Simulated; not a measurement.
# CH₄ (triplet): correlated methods under varied settings at distance H1–H2 along a hydrogen transfer = 0.787 Å

What do other methods, bases and active spaces give for CH₄ (triplet) at this geometry, and how long do they take?

Method: the settings change from run to run; program: unnamed code, Gaussian basis.

### 1 What is computed

The geometry derives from fragments relaxed apart (PBE0/def2-TZVP) and kept rigid, so it is no stationary point. A hydrogen atom is moved between rigid fragments.

5 atoms, charge 0, spin multiplicity 3.

Atoms are counted from 1 here; the program's logs count them from 0.

Bond lengths: H1–H2 0.787 Å, H2–C3 1.341 Å, C3–H4 1.079 Å, C3–H5 1.079 Å. Angles: H1–H2–C3 180.0°, H2–C3–H4 112.6°, H2–C3–H5 112.6°, H4–C3–H5 134.8°.

### 2 CASSCF(2,3)/6-31G

in.yaml

```yaml
crystal:
  periodic: [false, false, false]
  atoms:
    - {symbol: H, position_ang: [-1.962126, 0.000000, 0.000000]}
    - {symbol: H, position_ang: [-1.175126, 0.000000, 0.000000]}
    - {symbol: C, position_ang: [0.165874, 0.000000, 0.000000]}
    - {symbol: H, position_ang: [0.580342, 0.000000, 0.996161]}
    - {symbol: H, position_ang: [0.580342, 0.000000, -0.996161]}
basis:
  gaussian: {orbitals: 6-31G, fitting: {mean_field: def2-universal-jkfit}, point_charges: [{charge: 0.50, position_ang: [3.965, -0.530, -0.022]}]}
magnetization: {spin_polarized: false, initial_magnetization: 2}
correlation: {active_space: {window: {electrons: 2, orbitals: 3}, states: [{multiplicity: 3, weights: [1, 1]}]}}
scf: {lower_state_search: off}
```

On the command line:

```bash
$ dft run in.yaml --threads 1 --pin off --events-out ev --progress --plain --max-ram 2393MiB
```

The program printed:

```text
Functional definition: HF
  name "HF"
  cite "Fock, Z. Phys. 61, 126 (1930) doi:10.1007/BF01340294"
  parent pbe
  exchange = exact_x
  correlation = 0
these checks for a lower state are left out or cut short: stability, starts, cluster_reference, orbital_swaps, neighbouring_geometries, increment
147 factors; integrals over basis functions are off by at most 4.3e-2 eV
mean field evaluation 1: about -1087.6493 eV, gradient 1.0e1 eV
mean field evaluation 2: about -1088.1475 eV, gradient 2.3e0 eV
mean field evaluation 4: about -1088.1956 eV, gradient 3.6e-1 eV
mean field -1088.19930816 eV, -39.9905869669 hartree, gradient 1.5e-6 eV, S^2 2.000000; 0 other end points of the search recorded, 0 dependent functions left out
reference -1088.19930816 eV, -39.9905869669 hartree; 6, 4 occupied and 11, 13 virtual orbitals, 147 factors
state -1087.98398292 eV, -39.9826739102 hartree
state -1079.88671336 eV, -39.6851047424 hartree
Total energy: -1083.93534814 eV, -39.8338893263 hartree
Checks for a lower state left out: stability, starts, cluster_reference, orbital_swaps, neighbouring_geometries, increment
```

Wall time 0.09 s (1 thread of Arm Neoverse V1, shared host).

From the report: 9 determinants; active occupations 1.00, 0.50, 0.50.

### 3 MP2 on UHF/def2-mTZVP

in.yaml

```yaml
crystal:
  periodic: [false, false, false]
  atoms:
    - {symbol: H, position_ang: [-1.962126, 0.000000, 0.000000]}
    - {symbol: H, position_ang: [-1.175126, 0.000000, 0.000000]}
    - {symbol: C, position_ang: [0.165874, 0.000000, 0.000000]}
    - {symbol: H, position_ang: [0.580342, 0.000000, 0.996161]}
    - {symbol: H, position_ang: [0.580342, 0.000000, -0.996161]}
basis:
  gaussian: {orbitals: def2-mTZVP}
magnetization: {spin_polarized: true, initial_magnetization: 2}
correlation: {method: mp2, electrons: outside_noble_gas}
```

Launched as before.

The program printed:

```text
Functional definition: HF
  name "HF"
  cite "Fock, Z. Phys. 61, 126 (1930) doi:10.1007/BF01340294"
  parent pbe
  exchange = exact_x
  correlation = 0
321 factors; integrals over basis functions are off by at most 1.2e-3 eV
mean field evaluation 1: about -1088.1107 eV, gradient 1.1e1 eV
mean field evaluation 2: about -1088.1115 eV, gradient 1.1e1 eV
mean field evaluation 4: about -1089.1378 eV, gradient 1.7e0 eV
mean field evaluation 8: about -1089.1754 eV, gradient 4.9e-4 eV
mean field -1089.17539989 eV, -40.0264576762 hartree, gradient 2.3e-6 eV, S^2 2.040237; 0 other end points of the search recorded, 0 dependent functions left out
1 core orbitals not correlated: weight in the atoms' cores, before any rotation towards them, 1.000 or more for the frozen orbitals, at most 0.000 for the correlated occupied ones
reference -1089.17539989 eV, -40.0264576762 hartree; 5, 3 occupied and 25, 27 virtual orbitals, 321 factors
second order -3.09981964 eV of doubles, -0.00000000 eV of singles
Total energy: -1092.27521953 eV, -40.1403739470 hartree
```

It took 0.12 s on 1 thread of Arm Neoverse V1, shared host.

From the report: ⟨S²⟩ of the determinant 2.040 (pure triplet: 2.00).

### 4 CCSD(T) on UHF/def2-SVPD

Edit in.yaml of step 3 so:

```diff
@@ -9,4 +9,5 @@
 basis:
-  gaussian: {orbitals: def2-mTZVP}
+  gaussian: {orbitals: def2-SVPD}
 magnetization: {spin_polarized: true, initial_magnetization: 2}
-correlation: {method: mp2, electrons: outside_noble_gas}
+correlation: {method: ccsd_t, electrons: all}
+scf: {lower_state_search: off}
```

The command is unchanged.

The program printed (excerpt; [...] marks lines left out):

```text
Functional definition: HF
  name "HF"
  cite "Fock, Z. Phys. 61, 126 (1930) doi:10.1007/BF01340294"
  parent pbe
[...]
519 factors; integrals over basis functions are off by at most 1.1e-3 eV
[...]
mean field -1088.17214732 eV, -39.9895888244 hartree, gradient 1.7e-6 eV, S^2 2.038055; 0 other end points of the search recorded, 0 dependent functions left out
reference -1088.17214732 eV, -39.9895888244 hartree; 6, 4 occupied and 46, 48 virtual orbitals, 519 factors
second order -3.83453490 eV of doubles, -0.00000000 eV of singles
cycle   1  -4.36833730 eV  change   -5.3e-1 eV  update   5.1e-2
[...]
cycle   9  -4.59515802 eV  change    5.9e-6 eV  update   9.6e-6
perturbative correction -0.09967151 eV, -0.0036628603 hartree
Total energy: -1092.86697684 eV, -40.1621206271 hartree
Checks for a lower state left out: stability, starts, cluster_reference, orbital_swaps, neighbouring_geometries, increment
```

Run time: 1.2 s. Hardware: 1 thread of Arm Neoverse V1, shared host.

From the report: ⟨S²⟩ of the determinant 2.038 (pure triplet: 2.00); correlation -4.6948 eV; T1 0.013; largest double amplitude 0.03.

### 5 MRCISD+Q(relaxed)(6,8)/6-31G

Edit in.yaml of step 4 so:

```diff
@@ -9,5 +9,4 @@
 basis:
-  gaussian: {orbitals: def2-SVPD}
-magnetization: {spin_polarized: true, initial_magnetization: 2}
-correlation: {method: ccsd_t, electrons: all}
-scf: {lower_state_search: off}
+  gaussian: {orbitals: 6-31G}
+magnetization: {spin_polarized: false, initial_magnetization: 2}
+correlation: {method: fic_mrcisd_q_relaxed, electrons: valence, active_space: {window: {electrons: 6, orbitals: 8}}}
```

The command is unchanged.

The program printed (excerpt; [...] marks lines left out):

```text
Functional definition: HF
  name "HF"
  cite "Fock, Z. Phys. 61, 126 (1930) doi:10.1007/BF01340294"
  parent pbe
[...]
255 factors; integrals over basis functions are off by at most 8.4e-4 eV
[...]
mean field -1088.22400072 eV, -39.9914944017 hartree, gradient 9.5e-6 eV, S^2 2.000000; 0 other end points of the search recorded, 0 dependent functions left out
reference -1088.22400072 eV, -39.9914944017 hartree; 6, 4 occupied and 11, 13 virtual orbitals, 255 factors
state -1089.78721578 eV, -40.0489414956 hartree
contracted CI cycle   1: correlation 0.00000000 eV, 0.0000000000 hartree, residual 9.20e0 eV
contracted CI cycle   2: correlation -1.37989605 eV, -0.0507102445 hartree, residual 1.90e0 eV
contracted CI cycle   3: correlation -1.44073642 eV, -0.0529460869 hartree, residual 6.37e-1 eV
contracted CI cycle   4: correlation -1.44781181 eV, -0.0532061028 hartree, residual 2.43e-1 eV
[...]
contracted CI cycle   4: correlation -1.46237146 eV, -0.0537411599 hartree, residual 2.83e-1 eV
contracted CI cycle   5: correlation -1.46381030 eV, -0.0537940363 hartree, residual 1.03e-1 eV
contracted CI cycle   6: correlation -1.46399415 eV, -0.0538007928 hartree, residual 3.73e-2 eV
contracted CI cycle   7: correlation -1.46402065 eV, -0.0538017664 hartree, residual 1.51e-2 eV
contracted CI cycle   8: correlation -1.46402505 eV, -0.0538019282 hartree, residual 6.35e-3 eV
contracted CI cycle   9: correlation -1.46402589 eV, -0.0538019592 hartree, residual 3.05e-3 eV
contracted CI cycle  10: correlation -1.46402604 eV, -0.0538019648 hartree, residual 1.29e-3 eV
state -1089.77112947 eV, -40.0483503346 hartree; corrected -1091.27729900 eV, -40.1037010439 hartree
state -1089.78721578 eV, -40.0489414956 hartree; corrected -1091.27788186 eV, -40.1037224637 hartree
the orbitals are reached from a further start. From the first start the search ends at -1089.77112085 eV, -40.0483500180 hartree
Total energy: -1091.27788186 eV, -40.1037224637 hartree
```

Run time: 13 s. Hardware: 1 thread of Arm Neoverse V1, shared host.

From the report: 1,560 determinants; active occupations 1.98, 1.97, 1.00, 1.00, 0.03, 0.02, 0.00, 0.00.

### 6 The runs in one table

| level | correlated | functions | energy (eV) | time |
| --- | --- | --- | --- | --- |
| CASSCF(2,3)/6-31G (mean of several states, beside a point charge) |  | 17 | -1083.9353 | 0.09 s |
| MP2 on UHF/def2-mTZVP | outside noble gas | 31 | -1092.2752 | 0.12 s |
| CCSD(T) on UHF/def2-SVPD | all | 52 | -1092.8670 | 1.2 s |
| MRCISD+Q(relaxed)(6,8)/6-31G | valence | 17 | -1091.2779 | 13 s |

### 7 Summary of results

| quantity | value |
| --- | --- |
| runs | 4 |
| quickest | CASSCF(2,3)/6-31G (mean of several states, beside a point charge), 0.09 s |
| slowest | MRCISD+Q(relaxed)(6,8)/6-31G, 13 s |

Total energies in different bases or with other cores can't be set against each other. MRCISD+Q(relaxed)(6,8)/6-31G took 144 times as long as CASSCF(2,3)/6-31G (mean of several states, beside a point charge).
